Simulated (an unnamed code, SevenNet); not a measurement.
How well does each level of theory give the equilibrium lattice constant a of rock-salt SrSe?

Reference value: 6.234 Å (measured, room temperature, not corrected to a static lattice; as tabulated in Lucero et al. (2012), arXiv:1111.4515).

Q: What do SevenNet-0, LDA, PBE, PBEsol, r²SCAN, HSE06, PBE0 give, and how far is each from the reference?

A: 
```json
[
 {"level (code)": "SevenNet-0 (SevenNet)", "value (Å)": "6.302", "difference (%)": "+1.09"},
 {"level (code)": "LDA (unnamed code)", "value (Å)": "6.122", "difference (%)": "-1.80"},
 {"level (code)": "PBE (unnamed code)", "value (Å)": "6.295", "difference (%)": "+0.98"},
 {"level (code)": "PBEsol (unnamed code)", "value (Å)": "6.196", "difference (%)": "-0.61"},
 {"level (code)": "r²SCAN (unnamed code)", "value (Å)": "6.274", "difference (%)": "+0.64"},
 {"level (code)": "HSE06 (unnamed code)", "value (Å)": "6.271", "difference (%)": "+0.59"},
 {"level (code)": "PBE0 (unnamed code)", "value (Å)": "6.269", "difference (%)": "+0.56"}
]
```

The reference is not for a static lattice or low temperature, so close values are not ranked against it. Off by more than 1.25 % (a bound picked here): LDA (-1.80 %).

The reference has no zero-point or thermal correction, while the calculations are for a static lattice, so the differences are not the levels' errors alone. A static lattice is as a rule a little smaller than the measured one.  Cutoffs and k meshes differ between the levels. The unnamed code's density-functional and Hartree–Fock values are scalar-relativistic unless marked +SOC, with PAW data made under PBE.

Machine-learned potentials (SevenNet-0) are trained on DFT data, which may include these solids.

Differences are worked out from the printed values.

The unnamed code is a first-principles code.
